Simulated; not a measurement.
# C₄H₃F: single points with varied inputs

Aim: run C₄H₃F under a spread of inputs, and see what each costs and gives.

Method: the settings change from run to run; program: unnamed code, Gaussian basis.

### 1 The relaxed structure

The geometry comes from an earlier relaxation with PBE0-D4 in a triple-zeta def2 set; it is a stationary point, not always the lowest conformer.

SMILES `C=C=C=CF`, 8 atoms, charge 0, spin multiplicity 1.

Atoms are counted from 1 here; the program's logs count them from 0.

Bond lengths: C1–C2 1.308 Å, C1–H6 1.084 Å, C1–H7 1.084 Å, C2–C3 1.263 Å, C3–C4 1.308 Å, C4–F5 1.336 Å, C4–H8 1.084 Å. Angles: C2–C1–H6 121.0°, C2–C1–H7 121.0°, H6–C1–H7 118.0°, C1–C2–C3 179.6°, C2–C3–C4 177.5°, C3–C4–F5 122.4°, C3–C4–H8 125.1°, F5–C4–H8 112.5°.

### 2 BHLYP/def2-TZVPP

Options: charge +1, multiplicity 2, restricted open-shell orbitals, coordinates scaled by 1.12, a point charge of 2.00 e beside it, D4 dispersion, relativity set to none, high accuracy.

in.yaml reads:

```yaml
crystal:
  periodic: [false, false, false]
  atoms:
    - {symbol: C, position_ang: [-0.036992, 2.194195, 0.071389]}
    - {symbol: C, position_ang: [-0.010086, 0.730096, 0.021946]}
    - {symbol: C, position_ang: [0.023650, -0.683471, -0.029882]}
    - {symbol: C, position_ang: [0.002531, -2.147654, -0.052226]}
    - {symbol: F, position_ang: [1.097363, -2.955473, -0.676060]}
    - {symbol: H, position_ang: [-0.958884, 2.786207, 0.595487]}
    - {symbol: H, position_ang: [0.862704, 2.852184, -0.410870]}
    - {symbol: H, position_ang: [-0.877021, -2.840038, 0.417834]}
basis:
  gaussian: {orbitals: def2-TZVPP, point_charges: [{charge: 2.00, position_ang: [3.740, -0.896, -0.762]}]}
total_charge: 1
magnetization: {spin_polarized: false, initial_magnetization: 1}
hamiltonian: {xc: {name: BHLYP}, dispersion: d4, pseudopotentials: {relativity: none}}
accuracy: high
```

Started as:

```console
$ dft run in.yaml --threads 2 --pin off --events-out ev --progress --plain --max-ram 4352MiB
```

Output:

```text
Functional definition: BHLYP
  name "BHLYP"
  cite "Becke, J. Chem. Phys. 98, 1372 (1993) doi:10.1063/1.464304"
  cite "Becke, Phys. Rev. A 38, 3098 (1988) doi:10.1103/PhysRevA.38.3098"
  cite "Lee, Yang & Parr, Phys. Rev. B 37, 785 (1988) doi:10.1103/PhysRevB.37.785"
  parameter a = 0.5
  exchange = (1 - a)*b88_x + a*exact_x
  correlation = lyp_c
3328 factors; integrals over basis functions are off by at most 3.7e-8 eV
mean field evaluation 1: about -6884.0578 eV, gradient 6.0e1 eV
mean field evaluation 2: about -6884.2114 eV, gradient 6.0e1 eV
mean field evaluation 4: about -6890.1010 eV, gradient 2.2e1 eV
mean field evaluation 8: about -6891.6760 eV, gradient 2.0e0 eV
mean field evaluation 16: about -6891.6971 eV, gradient 1.7e-1 eV
mean field evaluation 32: about -6891.7008 eV, gradient 1.1e-4 eV
mean field -6891.70080467 eV, -253.2653332090 hartree, gradient 4.7e-8 eV, S^2 0.750000; 4 other end points of the search recorded, 0 dependent functions left out
reference -6891.70083182 eV, -253.2653342067 hartree; 18, 17 occupied and 179, 180 virtual orbitals, 3328 factors
Total energy: -6891.80931436 eV, -253.2693208665 hartree
```

Wall time 28 s (2 threads of Arm Neoverse V2, shared host); peak memory 0.99 GiB.

### 3 PBEsol/pcseg-2

This run has charge -1, multiplicity 2, coordinates scaled by 1.05, density fitting with cc-pVTZ-jkfit.

in.yaml reads:

```yaml
crystal:
  periodic: [false, false, false]
  atoms:
    - {symbol: C, position_ang: [-0.034680, 2.057058, 0.066927]}
    - {symbol: C, position_ang: [-0.009456, 0.684465, 0.020574]}
    - {symbol: C, position_ang: [0.022172, -0.640754, -0.028015]}
    - {symbol: C, position_ang: [0.002373, -2.013425, -0.048962]}
    - {symbol: F, position_ang: [1.028778, -2.770755, -0.633807]}
    - {symbol: H, position_ang: [-0.898954, 2.612069, 0.558269]}
    - {symbol: H, position_ang: [0.808785, 2.673923, -0.385191]}
    - {symbol: H, position_ang: [-0.822207, -2.662535, 0.391719]}
basis:
  gaussian: {orbitals: pcseg-2, fitting: {mean_field: cc-pVTZ-jkfit}}
total_charge: -1
magnetization: {spin_polarized: true, initial_magnetization: 1}
hamiltonian: {xc: {name: PBEsol}}
```

The command is unchanged.

Output:

```text
Functional definition: PBEsol
  name "PBEsol"
  cite "Perdew et al., Phys. Rev. Lett. 100, 136406 (2008) doi:10.1103/PhysRevLett.100.136406"
  cite "Perdew, Burke & Ernzerhof, Phys. Rev. Lett. 77, 3865 (1996) doi:10.1103/PhysRevLett.77.3865"
  parent pbesol
  exchange = pbesol_x
  correlation = pbesol_c
485 factors; integrals over basis functions are off by at most 7.6e-1 eV
mean field evaluation 1: about -6864.4984 eV, gradient 5.5e1 eV
mean field evaluation 2: about -6746.6174 eV, gradient 1.4e2 eV
mean field evaluation 4: about -6873.7754 eV, gradient 3.2e1 eV
mean field evaluation 8: about -6879.1546 eV, gradient 5.2e-1 eV
mean field evaluation 16: about -6879.1531 eV, gradient 5.0e-4 eV
mean field evaluation 32: about -6878.2581 eV, gradient 3.9e-1 eV
mean field -6879.15311543 eV, -252.8042141345 hartree, gradient 6.7e-5 eV, S^2 0.753062; 3 other end points of the search recorded, 0 dependent functions left out
reference -6879.15316149 eV, -252.8042158271 hartree; 19, 18 occupied and 173, 174 virtual orbitals, 485 factors
Total energy: -6879.15316149 eV, -252.8042158271 hartree
```

Run time: 5.5 s. Hardware: 2 threads of Arm Neoverse V2, shared host.

⟨S²⟩ 0.753.

### 4 r2SCAN50/def2-TZVPD

This run has charge +1, multiplicity 2, D3(BJ) with three-body dispersion, relativity set to scalar.

in.yaml reads:

```yaml
crystal:
  periodic: [false, false, false]
  atoms:
    - {symbol: C, position_ang: [-0.033029, 1.959103, 0.063740]}
    - {symbol: C, position_ang: [-0.009006, 0.651871, 0.019594]}
    - {symbol: C, position_ang: [0.021116, -0.610242, -0.026681]}
    - {symbol: C, position_ang: [0.002260, -1.917548, -0.046630]}
    - {symbol: F, position_ang: [0.979788, -2.638815, -0.603625]}
    - {symbol: H, position_ang: [-0.856147, 2.487684, 0.531684]}
    - {symbol: H, position_ang: [0.770271, 2.546593, -0.366848]}
    - {symbol: H, position_ang: [-0.783055, -2.535748, 0.373066]}
basis:
  gaussian: {orbitals: def2-TZVPD}
total_charge: 1
magnetization: {spin_polarized: true, initial_magnetization: 1}
hamiltonian: {xc: {name: r2SCAN50}, dispersion: d3bjatm, pseudopotentials: {relativity: scalar}}
```

The command is unchanged.

Output:

```text
Functional definition: r2SCAN50
  name "r2SCAN50"
  cite "Bursch, Neugebauer, Ehlert & Grimme, J. Chem. Phys. 156, 134105 (2022) doi:10.1063/5.0086040"
  cite "Furness, Kaplan, Ning, Perdew & Sun, J. Phys. Chem. Lett. 11, 8208 (2020) doi:10.1021/acs.jpclett.0c02405"
  cite "Furness, Kaplan, Ning, Perdew & Sun, J. Phys. Chem. Lett. 11, 9248 (2020) doi:10.1021/acs.jpclett.0c03077"
  parent r2scan
  parameter a = 0.5
  parameter k0 = 0.174
  parameter k1 = 0.065
  parameter a1 = 4.9479
  exchange = (1 - a)*r2scan_x(k0 = k0, k1 = k1, a1 = a1) + a*exact_x
  correlation = r2scan_c
1288 factors; their error is unknown
mean field evaluation 1: about -6897.5773 eV, gradient 3.5e1 eV
mean field evaluation 2: about -6899.2853 eV, gradient 3.1e1 eV
mean field evaluation 4: about -6902.3676 eV, gradient 1.6e0 eV
mean field evaluation 8: about -6902.4043 eV, gradient 1.1e-1 eV
mean field evaluation 16: about -6902.4474 eV, gradient 7.2e-3 eV
mean field evaluation 32: about -6902.2145 eV, gradient 1.5e0 eV
mean field -6902.44742980 eV, -253.6602643981 hartree, gradient 6.7e-5 eV, S^2 0.828725; 2 other end points of the search recorded, 0 dependent functions left out
reference -6902.44743888 eV, -253.6602647320 hartree; 18, 17 occupied and 197, 198 virtual orbitals, 1288 factors
Total energy: -6902.49182186 eV, -253.6618957763 hartree
Relativity: scalar
```

Run time: 30 s. Hardware: 2 threads of Arm Neoverse V2, shared host; peak memory 0.8 GiB.

⟨S²⟩ 0.829.

### 5 revPBE0/def2-SVPD

Options: charge -1, multiplicity 2, D3(BJ) dispersion, relativity set to scalar.

in.yaml, as its differences from that of step 4:

```diff
@@ -12,5 +12,6 @@
 basis:
-  gaussian: {orbitals: def2-TZVPD}
-total_charge: 1
+  gaussian: {orbitals: def2-SVPD}
+total_charge: -1
 magnetization: {spin_polarized: true, initial_magnetization: 1}
-hamiltonian: {xc: {name: r2SCAN50}, dispersion: d3bjatm, pseudopotentials: {relativity: scalar}}
+hamiltonian: {xc: {name: revPBE0}, dispersion: d3bj, pseudopotentials: {relativity: scalar}}
+output: {forces: true}
```

Same command.

Output:

```text
Functional definition: revPBE0
  name "revPBE0"
  cite "Zhang & Yang, Phys. Rev. Lett. 80, 890 (1998) doi:10.1103/PhysRevLett.80.890"
  cite "Adamo & Barone, J. Chem. Phys. 110, 6158 (1999) doi:10.1063/1.478522"
  cite "Perdew, Burke & Ernzerhof, Phys. Rev. Lett. 77, 3865 (1996) doi:10.1103/PhysRevLett.77.3865"
  parameter a = 0.25
  parameter kappa = 1.245
  parameter beta = 0.06672455060314922
  exchange = (1 - a)*pbe_x(kappa = kappa, mu = beta*pi^2/3) + a*exact_x
  correlation = pbe_c(beta = beta)
1053 factors; their error is unknown
mean field evaluation 1: about -6900.4322 eV, gradient 3.2e1 eV
mean field evaluation 2: about -6881.4194 eV, gradient 6.0e1 eV
mean field evaluation 4: about -6905.5764 eV, gradient 8.3e0 eV
mean field evaluation 8: about -6905.8854 eV, gradient 2.6e-1 eV
mean field evaluation 16: about -6905.8915 eV, gradient 1.7e-3 eV
mean field evaluation 32: about -6904.8856 eV, gradient 5.6e0 eV
mean field -6905.89153240 eV, -253.7868328343 hartree, gradient 9.1e-6 eV, S^2 0.760774; 4 other end points of the search recorded, 0 dependent functions left out
the calculation of the forces begins
reference -6905.89157301 eV, -253.7868343266 hartree; 19, 18 occupied and 108, 109 virtual orbitals, 1053 factors
Total energy: -6906.17691718 eV, -253.7973205315 hartree
Relativity: scalar
Atom 0 at    -0.033029     1.959103     0.063740 Å, force    -0.080542     3.652581     0.130508 eV/Å
Atom 1 at    -0.009006     0.651871     0.019594 Å, force     0.138922    -4.310454    -0.178361 eV/Å
Atom 2 at     0.021116    -0.610242    -0.026681 Å, force     0.060588     3.761581     0.054816 eV/Å
Atom 3 at     0.002260    -1.917548    -0.046630 Å, force    -1.806966    -2.031935     0.950245 eV/Å
Atom 4 at     0.979788    -2.638815    -0.603625 Å, force     1.904518    -1.392179    -1.084073 eV/Å
Atom 5 at    -0.856147     2.487684     0.531684 Å, force    -0.218157     0.285545     0.128119 eV/Å
Atom 6 at     0.770271     2.546593    -0.366848 Å, force     0.204145     0.301634    -0.106574 eV/Å
Atom 7 at    -0.783055    -2.535748     0.373066 Å, force    -0.202507    -0.266773     0.105321 eV/Å
Dipole moment:     0.007171    -0.425999    -0.013788 e Å
```

It took 4.2 s on 2 threads of Arm Neoverse V2, shared host.

Largest force 4.316 eV/Å, ⟨S²⟩ 0.761.

### 6 revPBE0/cc-pVTZ

in.yaml, as its differences from that of step 5:

```diff
@@ -12,6 +12,3 @@
 basis:
-  gaussian: {orbitals: def2-SVPD}
-total_charge: -1
-magnetization: {spin_polarized: true, initial_magnetization: 1}
-hamiltonian: {xc: {name: revPBE0}, dispersion: d3bj, pseudopotentials: {relativity: scalar}}
-output: {forces: true}
+  gaussian: {orbitals: cc-pVTZ}
+hamiltonian: {xc: {name: revPBE0}}
```

The command is unchanged.

Output:

```text
Functional definition: revPBE0
  name "revPBE0"
  cite "Zhang & Yang, Phys. Rev. Lett. 80, 890 (1998) doi:10.1103/PhysRevLett.80.890"
  cite "Adamo & Barone, J. Chem. Phys. 110, 6158 (1999) doi:10.1063/1.478522"
  cite "Perdew, Burke & Ernzerhof, Phys. Rev. Lett. 77, 3865 (1996) doi:10.1103/PhysRevLett.77.3865"
  parameter a = 0.25
  parameter kappa = 1.245
  parameter beta = 0.06672455060314922
  exchange = (1 - a)*pbe_x(kappa = kappa, mu = beta*pi^2/3) + a*exact_x
  correlation = pbe_c(beta = beta)
1018 factors; their error is unknown
mean field evaluation 1: about -6904.5857 eV, gradient 4.7e1 eV
mean field evaluation 2: about -6901.9679 eV, gradient 5.3e1 eV
mean field evaluation 4: about -6909.8263 eV, gradient 4.0e0 eV
mean field evaluation 8: about -6909.8654 eV, gradient 2.2e-1 eV
mean field evaluation 16: about -6909.8621 eV, gradient 8.7e-5 eV
mean field -6909.86212108 eV, -253.9327492770 hartree, gradient 8.7e-5 eV, S^2 0.000000; 0 other end points of the search recorded, 0 dependent functions left out
reference -6909.86214985 eV, -253.9327503342 hartree; 18, 18 occupied and 174, 174 virtual orbitals, 1018 factors
Total energy: -6909.86214985 eV, -253.9327503342 hartree
```

It took 2.2 s on 2 threads of Arm Neoverse V2, shared host.

(Continued in part 2 of 2.)
